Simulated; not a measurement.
**AlHO (singlet): correlated methods under varied settings at scale of all distances = 1.000**

What do other methods and options give for AlHO (singlet) at this geometry, and how long do they take?

The runs use an electronic-structure code, Gaussian basis; the settings change from run to run.

30 further runs of the same task are left out: 10 for a known fault of the program, 16 that didn't finish, 4 set aside as unsound or not needed.

### 1 The system

The geometry derives from a PBE0/def2-TZVP stationary point (not a proven minimum). All distances are scaled together.

3 atoms, charge 0, spin multiplicity 1.

Atoms are counted from 1 here; the program's logs count them from 0.

Bond lengths: Al1–O2 1.594 Å, Al1–H3 1.568 Å. Angles: O2–Al1–H3 180.0°.

### 2 CASCI(8,6)/6-31G

in.yaml

```yaml
crystal:
  periodic: [false, false, false]
  atoms:
    - {symbol: Al, position_ang: [0.000000, 0.000000, 0.008471]}
    - {symbol: O, position_ang: [0.000000, 0.000000, -1.585277]}
    - {symbol: H, position_ang: [0.000000, 0.000000, 1.576806]}
basis:
  gaussian: {orbitals: 6-31G}
correlation: {active_space: {window: {electrons: 8, orbitals: 6}, fixed_orbitals: true}}
```

The run is started by

```console
> dft run in.yaml --threads 1 --pin off --events-out ev --progress --plain --max-ram 2393MiB
```

What it wrote:

```text
Functional definition: HF
  name "HF"
  cite "Fock, Z. Phys. 61, 126 (1930) doi:10.1007/BF01340294"
  parent pbe
  exchange = exact_x
  correlation = 0
248 factors; integrals over basis functions are off by at most 1.1e-4 eV
mean field evaluation 1: about -8626.0999 eV, gradient 5.2e1 eV
mean field evaluation 2: about -8626.1040 eV, gradient 5.2e1 eV
mean field evaluation 4: about -8632.6499 eV, gradient 3.6e0 eV
mean field evaluation 8: about -8632.7102 eV, gradient 5.0e-4 eV
mean field -8632.71018488 eV, -317.2462478334 hartree, gradient 2.2e-6 eV, S^2 0.000000; 0 other end points of the search recorded, 0 dependent functions left out
reference -8632.71018488 eV, -317.2462478334 hartree; 11, 11 occupied and 13, 13 virtual orbitals, 248 factors
state -8633.10942877 eV, -317.2609197755 hartree
WARN: the results are in doubt because the space or a class takes a part of the degenerate orbitals at 1.6545 eV
Total energy: -8633.10942877 eV, -317.2609197755 hartree
In doubt: the space or a class takes a part of the degenerate orbitals at 1.6545 eV
```

It took 0.18 s on 1 thread of Arm Neoverse N1, shared host.

From the report: 65 determinants; active occupations 2.00, 1.99, 1.99, 1.97, 0.03, 0.02. Mind the lines of doubt at the end of the log.

### 3 CASSCF(2,4)/STO-3G

Edit in.yaml of step 2 so:

```diff
@@ -7,3 +7,3 @@
 basis:
-  gaussian: {orbitals: 6-31G}
-correlation: {active_space: {window: {electrons: 8, orbitals: 6}, fixed_orbitals: true}}
+  gaussian: {orbitals: STO-3G, point_charges: [{charge: 1.00, position_ang: [4.238, 0.852, 0.808]}]}
+correlation: {active_space: {window: {electrons: 2, orbitals: 4}, states: [{multiplicity: 1, weights: [0.5, 1, 1]}]}}
```

The command is unchanged.

What it wrote:

```text
Functional definition: HF
  name "HF"
  cite "Fock, Z. Phys. 61, 126 (1930) doi:10.1007/BF01340294"
  parent pbe
  exchange = exact_x
  correlation = 0
242 factors; integrals over basis functions are off by at most 4.7e-8 eV
mean field evaluation 1: about -8519.0277 eV, gradient 3.8e1 eV
mean field evaluation 2: about -8519.0311 eV, gradient 3.8e1 eV
mean field evaluation 4: about -8525.9512 eV, gradient 4.6e0 eV
mean field evaluation 8: about -8526.0480 eV, gradient 9.1e-4 eV
mean field -8526.04518014 eV, -313.3263812093 hartree, gradient 1.5e-6 eV, S^2 0.000000; 0 other end points of the search recorded, 0 dependent functions left out
reference -8526.04518014 eV, -313.3263812093 hartree; 11, 11 occupied and 4, 4 virtual orbitals, 242 factors
state -8526.34189252 eV, -313.3372851882 hartree
state -8522.70772352 eV, -313.2037319407 hartree
state -8522.15887094 eV, -313.1835619805 hartree
Total energy: -8523.21501629 eV, -313.2223746061 hartree
```

Run time: 0.45 s. Hardware: 1 thread of Arm Neoverse N1, shared host.

From the report: 16 determinants; active occupations (of the averaged states) 1.12, 0.40, 0.40, 0.08.

### 4 CCSD/6-31G

in.yaml

```yaml
crystal:
  periodic: [false, false, false]
  atoms:
    - {symbol: Al, position_ang: [0.000000, 0.000000, 0.008471]}
    - {symbol: O, position_ang: [0.000000, 0.000000, -1.585277]}
    - {symbol: H, position_ang: [0.000000, 0.000000, 1.576806]}
basis:
  gaussian: {orbitals: 6-31G}
magnetization: {spin_polarized: false}
hamiltonian: {xc: {name: r2SCAN}}
correlation: {method: ccsd, electrons: outside_noble_gas}
```

Same command.

What it wrote, cut to the lines that bear on the results:

```text
Functional definition: r2SCAN
  name "r2SCAN"
  cite "Furness, Kaplan, Ning, Perdew & Sun, J. Phys. Chem. Lett. 11, 8208 (2020) doi:10.1021/acs.jpclett.0c02405"
  cite "Furness, Kaplan, Ning, Perdew & Sun, J. Phys. Chem. Lett. 11, 9248 (2020) doi:10.1021/acs.jpclett.0c03077"
  parent r2scan
[...]
248 factors; integrals over basis functions are off by at most 1.1e-4 eV
[...]
mean field -8656.00115175 eV, -318.1021750784 hartree, gradient 1.0e-6 eV, S^2 0.000000; 2 other end points of the search recorded, 0 dependent functions left out
6 core orbitals not correlated: weight in the atoms' cores, before any rotation towards them, 1.000 or more for the frozen orbitals, at most 0.000 for the correlated occupied ones
reference -8632.22419493 eV, -317.2283880318 hartree; 5, 5 occupied and 13, 13 virtual orbitals, 248 factors
second order -6.16827483 eV of doubles, -0.41903019 eV of singles
cycle   1  -4.62875959 eV  change     1.9e0 eV  update   2.6e-1
[...]
cycle  11  -5.55302469 eV  change    3.8e-6 eV  update   1.1e-5
Total energy: -8637.77721962 eV, -317.4324579254 hartree
```

It took 2.8 s on 1 thread of Arm Neoverse N1, shared host.

From the report: correlation -5.5530 eV; T1 0.014; largest double amplitude 0.07. The orbitals are Kohn-Sham ones, so correlation energy and T1 don't compare with those on Hartree-Fock orbitals.

### 5 MP2 on UHF/6-31G

Edit in.yaml of step 4 so:

```diff
@@ -8,4 +8,4 @@
   gaussian: {orbitals: 6-31G}
-magnetization: {spin_polarized: false}
-hamiltonian: {xc: {name: r2SCAN}}
-correlation: {method: ccsd, electrons: outside_noble_gas}
+magnetization: {spin_polarized: true, initial_magnetization: 0}
+correlation: {method: mp2, electrons: outside_noble_gas}
+scf: {lower_state_search: full}
```

The command is unchanged.

What it wrote, cut to the lines that bear on the results:

```text
Functional definition: HF
  name "HF"
  cite "Fock, Z. Phys. 61, 126 (1930) doi:10.1007/BF01340294"
  parent pbe
[...]
248 factors; integrals over basis functions are off by at most 1.1e-4 eV
[...]
mean field -8632.71018488 eV, -317.2462478334 hartree, gradient 1.8e-6 eV, S^2 0.000000; 10 other end points of the search recorded, 0 dependent functions left out
6 core orbitals not correlated: weight in the atoms' cores, before any rotation towards them, 1.000 or more for the frozen orbitals, at most 0.000 for the correlated occupied ones
reference -8632.71018488 eV, -317.2462478334 hartree; 5, 5 occupied and 13, 13 virtual orbitals, 248 factors
second order -5.35455052 eV of doubles, -0.00000000 eV of singles
Total energy: -8638.06473540 eV, -317.4430239355 hartree
```

It took 0.54 s on 1 thread of Arm Neoverse N1, shared host.

From the report: ⟨S²⟩ of the determinant 0.000 (pure singlet: 0.00).

### 6 BCCD(T) on RHF/def2-SVPD

in.yaml

```yaml
crystal:
  periodic: [false, false, false]
  atoms:
    - {symbol: Al, position_ang: [0.000000, 0.000000, 0.008471]}
    - {symbol: O, position_ang: [0.000000, 0.000000, -1.585277]}
    - {symbol: H, position_ang: [0.000000, 0.000000, 1.576806]}
basis:
  gaussian: {orbitals: def2-SVPD}
magnetization: {spin_polarized: false}
hamiltonian: {pseudopotentials: {relativity: none}}
correlation: {method: bccd_t, electrons: outside_noble_gas, diis_vectors: 1}
output: {forces: true}
```

Same command.

What it wrote, cut to the lines that bear on the results:

```text
Functional definition: HF
  name "HF"
  cite "Fock, Z. Phys. 61, 126 (1930) doi:10.1007/BF01340294"
  parent pbe
[...]
512 factors; integrals over basis functions are off by at most 8.0e-4 eV
[...]
mean field -8631.13626830 eV, -317.1884074656 hartree, gradient 2.6e-6 eV, S^2 0.000000; 0 other end points of the search recorded, 0 dependent functions left out
6 core orbitals not correlated: weight in the atoms' cores, before any rotation towards them, 1.000 or more for the frozen orbitals, at most 0.000 for the correlated occupied ones
reference -8631.13626830 eV, -317.1884074656 hartree; 5, 5 occupied and 44, 44 virtual orbitals, 512 factors
second order -7.57988098 eV of doubles, -0.00000000 eV of singles
cycle   1  -7.02276929 eV  change    5.6e-1 eV  update   1.5e-1
[...]
cycle  19  -7.55103644 eV  change   -4.2e-6 eV  update   3.3e-6
perturbative correction -0.40340929 eV, -0.0148250181 hartree
[...]
Total energy: -8639.09071403 eV, -317.4807279545 hartree
Atom 0 at     0.000000     0.000000     0.008471 Å, force    -0.000000    -0.000000     1.787175 eV/Å
Atom 1 at     0.000000     0.000000    -1.585277 Å, force    -0.000000     0.000000    -1.740553 eV/Å
Atom 2 at     0.000000     0.000000     1.576806 Å, force     0.000000    -0.000000    -0.046623 eV/Å
Dipole moment:     0.000000     0.000000     0.991448 e Å
```

Wall time 3.8 s (1 thread of Arm Neoverse N1, shared host).

From the report: correlation -7.9544 eV; largest double amplitude 0.03.

### 7 CCSDT(Q) on RHF/6-31G

in.yaml

```yaml
crystal:
  periodic: [false, false, false]
  atoms:
    - {symbol: Al, position_ang: [0.000000, 0.000000, 0.008471]}
    - {symbol: O, position_ang: [0.000000, 0.000000, -1.585277]}
    - {symbol: H, position_ang: [0.000000, 0.000000, 1.576806]}
basis:
  gaussian: {orbitals: 6-31G}
magnetization: {spin_polarized: false}
correlation: {method: ccsdt_q, electrons: outside_noble_gas, diis_vectors: 12}
```

The command is unchanged.

What it wrote, cut to the lines that bear on the results:

```text
Functional definition: HF
  name "HF"
  cite "Fock, Z. Phys. 61, 126 (1930) doi:10.1007/BF01340294"
  parent pbe
[...]
445 factors; integrals over basis functions are off by at most 5.4e-8 eV
[...]
mean field -8632.71032375 eV, -317.2462529365 hartree, gradient 2.3e-6 eV, S^2 0.000000; 0 other end points of the search recorded, 0 dependent functions left out
6 core orbitals not correlated: weight in the atoms' cores, before any rotation towards them, 1.000 or more for the frozen orbitals, at most 0.000 for the correlated occupied ones
reference -8632.71032375 eV, -317.2462529365 hartree; 5, 5 occupied and 13, 13 virtual orbitals, 445 factors
second order -5.35460672 eV of doubles, -0.00000000 eV of singles
cycle   1  -4.59600253 eV  change    7.6e-1 eV  update   2.1e-1
[...]
cycle  17  -5.50070447 eV  change   -6.2e-7 eV  update   5.0e-7
perturbative correction -0.04589543 eV, -0.0016866258 hartree
Total energy: -8638.25692365 eV, -317.4500867231 hartree
```

Wall time 1.2 s (1 thread of Arm Neoverse N1, shared host).

From the report: correlation -5.5466 eV; T1 0.038; largest double amplitude 0.09.

### 8 CCSD/aug-cc-pVDZ

Edit in.yaml of step 7 so:

```diff
@@ -7,4 +7,5 @@
 basis:
-  gaussian: {orbitals: 6-31G}
+  gaussian: {orbitals: aug-cc-pVDZ}
 magnetization: {spin_polarized: false}
-correlation: {method: ccsdt_q, electrons: outside_noble_gas, diis_vectors: 12}
+hamiltonian: {xc: {name: B3LYP}}
+correlation: {method: ccsd, electrons: outside_noble_gas, diis_vectors: 1}
```

The command is unchanged.

What it wrote, cut to the lines that bear on the results:

```text
Functional definition: B3LYP
  name "B3LYP"
  cite "Stephens, Devlin, Chabalowski & Frisch, J. Phys. Chem. 98, 11623 (1994) doi:10.1021/j100096a001"
  cite "Becke, Phys. Rev. A 38, 3098 (1988) doi:10.1103/PhysRevA.38.3098"
  cite "Lee, Yang & Parr, Phys. Rev. B 37, 785 (1988) doi:10.1103/PhysRevB.37.785"
  cite "Vosko, Wilk & Nusair, Can. J. Phys. 58, 1200 (1980) doi:10.1139/p80-159"
[...]
575 factors; integrals over basis functions are off by at most 6.6e-4 eV
[...]
mean field -8660.24140589 eV, -318.2580015440 hartree, gradient 4.3e-6 eV, S^2 0.000000; 0 other end points of the search recorded, 0 dependent functions left out
6 core orbitals not correlated: weight in the atoms' cores, before any rotation towards them, 1.000 or more for the frozen orbitals, at most 0.000 for the correlated occupied ones
reference -8634.54161726 eV, -317.3135517317 hartree; 5, 5 occupied and 48, 48 virtual orbitals, 575 factors
second order -8.40815792 eV of doubles, -0.33332325 eV of singles
cycle   1  -7.35365799 eV  change     1.4e0 eV  update   2.1e-1
[...]
cycle  19  -8.09061990 eV  change    5.4e-6 eV  update   5.7e-6
Total energy: -8642.63223716 eV, -317.6108765291 hartree
```

Wall time 3.2 s (1 thread of Arm Neoverse N1, shared host).

From the report: correlation -8.0906 eV; T1 0.013; largest double amplitude 0.02. The orbitals are Kohn-Sham ones, so correlation energy and T1 don't compare with those on Hartree-Fock orbitals.

### 9 BCCD on RHF/cc-pVTZ

Edit in.yaml of step 8 so:

```diff
@@ -7,5 +7,4 @@
 basis:
-  gaussian: {orbitals: aug-cc-pVDZ}
+  gaussian: {orbitals: cc-pVTZ}
 magnetization: {spin_polarized: false}
-hamiltonian: {xc: {name: B3LYP}}
-correlation: {method: ccsd, electrons: outside_noble_gas, diis_vectors: 1}
+correlation: {method: bccd, electrons: outside_noble_gas}
```

Launched as before.

What it wrote, cut to the lines that bear on the results:

```text
Functional definition: HF
  name "HF"
  cite "Fock, Z. Phys. 61, 126 (1930) doi:10.1007/BF01340294"
  parent pbe
[...]
475 factors; integrals over basis functions are off by at most 1.2e-3 eV
[...]
mean field -8635.81350181 eV, -317.3602926269 hartree, gradient 4.0e-6 eV, S^2 0.000000; 0 other end points of the search recorded, 0 dependent functions left out
6 core orbitals not correlated: weight in the atoms' cores, before any rotation towards them, 1.000 or more for the frozen orbitals, at most 0.000 for the correlated occupied ones
reference -8635.81350181 eV, -317.3602926269 hartree; 5, 5 occupied and 67, 67 virtual orbitals, 475 factors
second order -8.98841201 eV of doubles, -0.00000000 eV of singles
cycle   1  -8.35074884 eV  change    6.4e-1 eV  update   1.5e-1
[...]
cycle  12  -8.87329436 eV  change   -4.1e-6 eV  update   6.5e-6
Total energy: -8644.68679617 eV, -317.6863801802 hartree
```

It took 2 s on 1 thread of Arm Neoverse N1, shared host.

From the report: correlation -8.8733 eV; largest double amplitude 0.04.

### 10 BCCD on RHF/def2-TZVP

Edit in.yaml of step 9 so:

```diff
@@ -7,4 +7,4 @@
 basis:
-  gaussian: {orbitals: cc-pVTZ}
+  gaussian: {orbitals: def2-TZVP, point_charges: [{charge: -0.50, position_ang: [4.448, 0.365, 0.291]}]}
 magnetization: {spin_polarized: false}
-correlation: {method: bccd, electrons: outside_noble_gas}
+correlation: {method: bccd, electrons: valence, diis_vectors: 4}
```

Launched as before.

What it wrote, cut to the lines that bear on the results:

```text
Functional definition: HF
  name "HF"
  cite "Fock, Z. Phys. 61, 126 (1930) doi:10.1007/BF01340294"
  parent pbe
[...]
480 factors; integrals over basis functions are off by at most 1.3e-3 eV
[...]
mean field -8636.04471215 eV, -317.3687894501 hartree, gradient 7.3e-6 eV, S^2 0.000000; 0 other end points of the search recorded, 0 dependent functions left out
6 core orbitals not correlated: weight in the atoms' cores, before any rotation towards them, 1.000 or more for the frozen orbitals, at most 0.000 for the correlated occupied ones
reference -8636.04471215 eV, -317.3687894501 hartree; 5, 5 occupied and 63, 63 virtual orbitals, 480 factors
second order -8.82544162 eV of doubles, -0.00000000 eV of singles
cycle   1  -8.25083206 eV  change    5.7e-1 eV  update   1.4e-1
[...]
cycle  13  -8.74473076 eV  change   -3.8e-7 eV  update   8.4e-6
Total energy: -8644.78944291 eV, -317.6901523780 hartree
```

Run time: 2.3 s. Hardware: 1 thread of Arm Neoverse N1, shared host.

From the report: correlation -8.7447 eV; largest double amplitude 0.04.

### 11 The runs in one table

Where basis and cores are those of an earlier FCI/6-31G run (-8638.2356 eV), and the state is the same kind, the miss against it is given. † marks a result that the program doubts.

```
                                                             level         correlated  functions  energy (eV)  from FCI (meV)    time
                                                CASCI(8,6)/6-31G †                            24   -8633.1094          5126.2  0.18 s
CASSCF(2,4)/STO-3G (mean of several states, beside a point charge)                            15   -8523.2150                  0.45 s
                                   CCSD/6-31G (on r2SCAN orbitals)  outside noble gas         24   -8637.7772           458.4   2.8 s
                                                  MP2 on UHF/6-31G  outside noble gas         24   -8638.0647           170.9  0.54 s
                                          BCCD(T) on RHF/def2-SVPD  outside noble gas         55   -8639.0907                   3.8 s
                                             CCSDT(Q) on RHF/6-31G  outside noble gas         24   -8638.2569           -21.3   1.2 s
                              CCSD/aug-cc-pVDZ (on B3LYP orbitals)  outside noble gas         59   -8642.6322                   3.2 s
                                               BCCD on RHF/cc-pVTZ  outside noble gas         78   -8644.6868                     2 s
                     BCCD on RHF/def2-TZVP (beside a point charge)            valence         74   -8644.7894                   2.3 s
```

### 12 What came out

| quantity | value |
| --- | --- |
| runs | 9 |
| quickest | CASCI(8,6)/6-31G †, 0.18 s |
| slowest | BCCD(T) on RHF/def2-SVPD, 3.8 s |

Total energies in different bases, with other cores or another treatment of relativity can't be set against each other. BCCD(T) on RHF/def2-SVPD took 21 times as long as CASCI(8,6)/6-31G †; the jobs differ in more than the method. Among the correlated runs with a miss given, it spans -21 to +458 meV. Hartree-Fock, CASSCF and CASCI lack dynamic correlation by design. Cores frozen from Kohn-Sham orbitals shift the total energy.
